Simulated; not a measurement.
IrO2 (rutile, P4_2/mnm), the unnamed program at the PBE level (PAW), all energies at zero smearing, with the estimated change up to a 700 eV cutoff added, with one set of potentials and settings (totals compare only within such a set). Cell of 6 atoms (2 Ir, 4 O): -26135.283 eV.

```tsv
element	reference phase	E (eV/atom)
Ir	Fm-3m, 1 atoms in the cell	-11935.3137
O	C2/m, 4 atoms in the cell, spin-polarised	-565.0000
```

Formation energy per atom, worked out: (-26135.283 − 2×(-11935.3137) − 4×(-565.0000))/6 = -0.776 eV/atom (-75 kJ per mol of atoms), at 0 K, without zero-point energy or fitted corrections.

Measured, for comparison: ΔH_f (eV/atom) -0.84 [room temperature; 298 K; sources disagree; as given in arXiv:1811.08952] against -0.78. The calculation is for a static lattice.

The PBE relaxation kept the symmetry of its start. No spin polarisation was allowed. The references are the lowest solids computed at this level, not always the standard phases (solids in place of the gases). Spin–orbit coupling is left out wherever it is not named.

Potentials: the later of the program's two PAW sets.
